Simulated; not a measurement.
KZnF$_{3}$ (cubic perovskite): measured values beside static-lattice DFT from the program (plane waves, PAW), each functional on its own relaxed cell.

Basis and source of the measured values:
- a, V, ε∞, ε0: room temperature; as given in R. M. Dubrovin, A. C. Garcia-Castro, N. V. Siverin et al., Physical review. B. (2021), arXiv:2110.13026
- C11, C12, C44: temperature not stated; as given in G Vaitheeswaran, V Kanchana, Xinxin Zhang et al., Journal of Physics Condensed Matter (2016), arXiv:1609.00541

| quantity | measured | HSE06 | LDA | PBE | r²SCAN |
|---|---|---|---|---|---|
| a (Å) | 4.055 | 4.079 | ___ | 4.128 | 4.046 |
| V (Å³/atom) | 13.34 | 13.57 | ___ | 14.06 | 13.25 |
| ε∞ | 2.17 | – | ___ | 2.38 | 2.27 |
| ε0 | 8.60 | – | ___ | 10.6 | 8.34 |
| C11 (GPa) | 134 | – | ___ | 115 | 144 |
| C12 (GPa) | 52.7 | – | ___ | 47.2 | 54.7 |
| C44 (GPa) | 38.1 | – | ___ | 32.0 | 36.9 |

**Question.** Some entries are withheld; supply them.

**Answer.** 
- a (Å), LDA: 3.973
- V (Å³/atom), LDA: 12.55
- ε∞, LDA: 2.46
- ε0, LDA: 9.36
- C11 (GPa), LDA: 163
- C12 (GPa), LDA: 61.5
- C44 (GPa), LDA: 35.1

Where the basis is not the static lattice, differences also hold thermal and zero-point effects, which the calculations leave out.

All cells were relaxed under the symmetry of their starts (and spin orders); stability against distortions was not tested throughout.

Potentials: the later of the program's two PAW sets.

The program is a plane-wave DFT code.
